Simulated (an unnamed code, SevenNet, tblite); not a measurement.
**How well does each level of theory give the equilibrium lattice constant a of 1T (CdI2-type) HfS₂?**

Reference value: 3.635 Å (measured, temperature not stated, no zero-point or thermal correction; as tabulated in Björkman (2014), arXiv:1406.2436).

```tsv
level (code)	value (Å)	difference (%)
IPEA1-xTB (tblite)	3.831	+5.39
SevenNet-l3i5	3.650	+0.41
LDA (unnamed code)	3.555	-2.20
PBE (unnamed code)	3.651	+0.44
PBE+SOC (unnamed code)	3.649	+0.39
PBEsol+SOC (unnamed code)	3.590	-1.24
PBE-D3(BJ) (unnamed code)	3.606	-0.80
PBE-D4 (unnamed code)	3.616	-0.52
PBEsol-D3(BJ) (unnamed code)	3.548	-2.39
rVV10 (unnamed code)	3.668	+0.91
HSE06-D3(BJ) (unnamed code)	3.598	-1.02
PBE0-D4 (unnamed code)	3.619	-0.44
```

Leaving aside IPEA1-xTB (doubt noted below), SevenNet-l3i5 (doubt noted below): The reference's temperature isn't stated, so close values are not ranked against it. Off by more than 1.25 %, or 1.75 % on the side where a correction would as a rule narrow the miss (bounds picked here): PBEsol-D3(BJ) (-2.39 %), LDA (-2.20 %).

The measured value isn't corrected to a static lattice, so vibrations enter the comparison.  Density-functional levels without +SOC have no spin–orbit coupling. IPEA1-xTB: the cell has another shape than the first-principles ones (c is only 4.72 Å), perhaps another minimum in the same group. SevenNet-l3i5: it was trained on PBE data without a dispersion term, and its layer spacing is stretched much as PBE's is (c is 6.67 Å, against 6.82 Å with PBE and 5.77 Å with PBE-D3(BJ)). IPEA1-xTB: this parameter set was refitted to ionisation energies, not structures. IPEA1-xTB: the run uses a supercell at the zone centre in place of a k mesh. LDA: LDA has no dispersion term either, though it tends to give short spacings of layers, chains or molecules. PBE, PBE+SOC: for a layered or molecular solid the relaxed cell lies over 5 % above the published volume, where the minimum can be shallow. PBE, PBE+SOC, PBEsol+SOC: the cell comes from a level without a dispersion term, which matters for the spacing of layers, chains or molecules. Cutoffs and k meshes differ between the levels. The unnamed code's density-functional and Hartree–Fock values are scalar-relativistic unless marked +SOC, with PAW data made under PBE.

Machine-learned potentials (SevenNet-l3i5) are trained on DFT data: a solid inside that data is no test of them.

Differences are worked out from the printed values.

The unnamed code is a quantum-chemistry and plane-wave program.
